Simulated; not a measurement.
**CH₂S: geometry and frequencies at several levels**

Aim: geometry and frequencies at several levels, for CH₂S, with the cost of each level.

Computed with an electronic-structure code (the levels named in each step, unless a step's input says otherwise).

## (1) The starting structure

Bond lengths: C1–S2 1.605 Å, C1–H3 1.082 Å, C1–H4 1.082 Å. Angles: S2–C1–H3 121.6°, S2–C1–H4 121.6°, H3–C1–H4 116.9°.

As a file:

```xyz
4

C    -1.0556    0.1270    0.2491
S     0.4962   -0.0597   -0.1171
H    -1.6277    0.9681   -0.1203
H    -1.5790   -0.5823    0.8769
```

## (2) A rough first relaxation, PBE-D4/def2-SVP

The input, input.yaml:

```yaml
crystal:
  periodic: [false, false, false]
  atoms:
    - { symbol: C, position_ang: [-1.0556, 0.127, 0.24906] }
    - { symbol: S, position_ang: [0.4962, -0.05969, -0.11708] }
    - { symbol: H, position_ang: [-1.62774, 0.96812, -0.12027] }
    - { symbol: H, position_ang: [-1.57899, -0.58231, 0.87691] }
basis:
  gaussian: { orbitals: def2-SVP }
hamiltonian:
  xc: pbe
  dispersion: d4
relax:
  f_tol: 0.03
  max_steps: 200
```

Command:

```sh
dft run input.yaml --threads 2 --pin off --max-ram 5120MiB --backend cpu --events-out ev --progress --plain --runs-dir out
```

The runs that follow: Relaxation, HF/STO-3G; Frequencies, HF/STO-3G; Relaxation, HF/6-31G*; Frequencies, HF/6-31G*; Relaxation, LDA/def2-SVP; Frequencies, LDA/def2-SVP; Relaxation, PBE-D4/def2-SVP; Frequencies, PBE-D4/def2-SVP; Relaxation, PBE0-D4/def2-TZVPP; Relaxation, MP2/def2-TZVPP; Frequencies, MP2/def2-TZVPP.

Q: Predict the outcome of this session. Wanted: C1–S2 at MP2/def2-TZVPP; frequencies at MP2/def2-TZVPP.

The runs gave:

| quantity | value |
| --- | --- |
| C1–S2 at MP2/def2-TZVPP | 1.608 Å |
| frequencies at MP2/def2-TZVPP | 1018 to 3207 cm⁻¹ |

**Reading.** The C–S distance spreads over 0.047 Å, from HF/STO-3G (shortest) to PBE-D4/def2-SVP. A measured dipole moment of CH2S is 1.647 D (NIST CCCBDB Release 22 (SRD 101), experimental dipoles); the calculated 1.59 D misses it by -3.5 %. That is MP2/def2-TZVPP. No mode is imaginary, so the geometry is a minimum.

**Sources of the measured values.**

Thioformaldehyde, $\mathrm{H_2CS}$: gas-phase measurements on the free molecule

The rotational constants of the ground vibrational state are the best established values. For the main isotopologue, made by pyrolysis of trimethylene sulfide, a combined fit of rotational and infrared data in Watson's S reduction gives $(B+C)/2 = 17175.74627 \pm 0.00015$ MHz, $(B-C)/4 = 261.624045 \pm 0.000017$ MHz and $A-(B+C)/2 = 274437.607 \pm 0.011$ MHz [2]. Uncertainties here and below are one standard deviation where they come from the fits. The separate constants are $A_0 = 291613.34$, $B_0 = 17698.994$ and $C_0 = 16652.498$ MHz [1].

For $\mathrm{H_2C^{34}S}$, $(B+C)/2$ is $16882.91166 \pm 0.00011$ MHz and $A-(B+C)/2$ is $274729.46 \pm 0.19$ MHz [2]. $\mathrm{H_2{}^{13}CS}$ has $B_0 = 16998.786$ and $C_0 = 16031.192$ MHz, and HDCS has $A_0 = 202715.3$, $B_0 = 16110.811$ and $C_0 = 14891.548$ MHz [1].

One shift is decisive when these constants are set beside a calculated geometry. The equilibrium constants are larger than the ground-state ones, by about 1 % in $A$ and about half a percent in $B$ and $C$, which is far more than the experimental uncertainty.

Four fundamentals of the main isotopologue come from the combined fit, which treats their upper states as interacting [2]:
- $\nu_4$ (out-of-plane bend): $990.182588 \pm 0.000019$ cm$^{-1}$
- $\nu_6$ ($\mathrm{CH_2}$ rock): $991.020207 \pm 0.000019$ cm$^{-1}$
- $\nu_3$ (C=S stretch): $1059.205183 \pm 0.000017$ cm$^{-1}$
- $\nu_2$ ($\mathrm{CH_2}$ bend): $1455.495737 \pm 0.000025$ cm$^{-1}$

The $\nu_4$ and $\nu_6$ levels lie only 0.84 cm$^{-1}$ apart, so a calculation can easily reverse their order.

The $\mathrm{CH_2}$ stretches, quoted from earlier infrared work, are at 2971.03 cm$^{-1}$ ($\nu_1$, symmetric) and 3024.62 cm$^{-1}$ ($\nu_5$, antisymmetric) [2]. Harmonic values for these two modes lie higher, by roughly 4 to 5 %.

Hyperfine structure in the rotational spectrum of $\mathrm{H_2C^{33}S}$ gives the $^{33}$S quadrupole coupling constants $\chi_{aa} = -11.889 \pm 0.012$, $\chi_{bb} = 49.967 \pm 0.016$ and $\chi_{cc} = -38.078 \pm 0.016$ MHz [1]. The tensor is traceless, so only two of the three are independent.

Two effective structures agree within their uncertainties. The $r_{I,\epsilon}$ fit to ground-state moments of inertia of several isotopologues gives $r(\mathrm{CS}) = 161.025 \pm 0.030$ pm, $r(\mathrm{CH}) = 109.246 \pm 0.021$ pm and an H–C–S angle of $121.562 \pm 0.012^\circ$ [1]. An earlier substitution structure, quoted in the same paper, has $161.08 \pm 0.09$ pm, $109.25 \pm 0.09$ pm and $121.57 \pm 0.03^\circ$ [1]. Neither is an equilibrium geometry.

The dipole moment, which lies along the $a$ axis, is 1.6491 D, a value that both papers take from earlier work [1][2].

The least secure value is $\nu_4$ of $\mathrm{H_2C^{34}S}$, $990.02140 \pm 0.00011$ cm$^{-1}$, obtained from Coriolis perturbations in the rotational spectrum [2]. The energies of the other three excited states were estimated and held fixed in that analysis [2]. The quoted uncertainty therefore depends on those estimates, and the true one is probably larger.

Sources

[1] "Laboratory spectroscopic study of isotopic thioformaldehyde, H$_{2}$CS, and determination of its equilibrium structure" (2018, arXiv:1812.01554)
[2] "Rotational spectroscopy of the thioformaldehyde isotopologues H$_2$CS and H$_2$C$^{34}$S in four interacting excited vibrational states and an account on the rotational spectrum of thioketene, H$_2$CCS" (2023, arXiv:2309.08992)

From NIST CCCBDB Release 22 (SRD 101), experimental dipoles, for the gas of CH2S: dipole moment 1.647 D.

Cost: 12 timed runs behind this (inputs of 4 atoms) took 0.46 to 6.2 s of wall time each (median 1.5 s), on 2 threads of Arm Neoverse V2. For example: LDA/def2-SVP vibrational analysis, 1.2 s; LDA/def2-SVP relaxation, 1.4 s; PBE-D4/def2-SVP vibrational analysis, 1.6 s; MP2/def2-TZVPP relaxation, 4.4 s; MP2/def2-TZVPP vibrational analysis, 6 s; PBE0-D4/def2-TZVPP relaxation, 6.2 s. This isn't a like-for-like benchmark. The hosts were shared, so the times are rough. The program was a development build.
